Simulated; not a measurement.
AlAs (zinc blende): values from a third-order Birch-Murnaghan fit to a volume scan beside measured ones. Computed values: r2SCAN (plane waves to 500 eV, PAW, scalar-relativistic). AlAs was relaxed with its symmetry unable to fall.

```
quantity                reference                                       kind  r2SCAN  difference
----------------------  ---------  -----------------------------------------  ------  ----------
Lattice constant a (Å)      5.649  measured, corrected to the static lattice   5.678      +0.5 %
Bulk modulus B₀ (GPa)          75  measured, corrected to the static lattice    75.8      +1.0 %
```

r2SCAN overestimates the lattice constant a by 0.5 %. For the bulk modulus B₀ it lies within 5 % of the reference.

References as given in: Daniel Mejia-Rodriguez, S. B. Trickey, Physical Review B (2018), arXiv:1807.09216.

(Under strain, the slope of the energy per volume gives the stress and its curvature an elastic modulus.)
